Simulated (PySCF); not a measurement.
**Ladder of methods for the bulk modulus B0 of rock-salt LiH**

Reference value: 40.1 GPa (measured, 0 K value with the zero-point phonon effect removed; as tabulated in Mejia-Rodriguez and Trickey (2018), arXiv:1807.09216).

```tsv
level (code)	value (GPa)	cell (Å³/atom)
PBE (PySCF)	…	8.04
PBE0 (PySCF)	37.6 ± 1	8.00
Hartree–Fock (PySCF)	33.1 ± 1.0	8.60
MP2 (PySCF)	37.7 ± 1	8.06
CCSD (PySCF)	…	8.19
CCSD(T) (PySCF)	36.6 ± 1	8.15
```

Problem. What belongs in the gaps?

Solution. 
- PBE (PySCF), value (GPa): 35.7 ± 1
- CCSD (PySCF), value (GPa): 36.1 ± 1

Errors against the reference: PBE -11.0 %, PBE0 -6.2 %, Hartree–Fock -17.5 %, MP2 -6.0 %, CCSD -10.0 %, CCSD(T) -8.7 %.

MP2 (-6.0 %) and PBE0 (-6.2 %) come out nearest, but the bars of all levels except Hartree–Fock overlap or touch, so these rows don't settle which is nearest. Farthest off among them: Hartree–Fock (-17.5 %). Within 15 %: PBE, PBE0, MP2, CCSD, CCSD(T). All 6 levels lie below the reference.

A ± on a computed value is a rough bar: the spread of its extrapolation, a floor set from checks against published values, or a statistical error. Each level is taken at its own relaxed cell. MP2, CCSD and CCSD(T) leave the Li 1s shell out of the correlation, so their errors include what that omission costs.

Differences are worked out from the printed values.
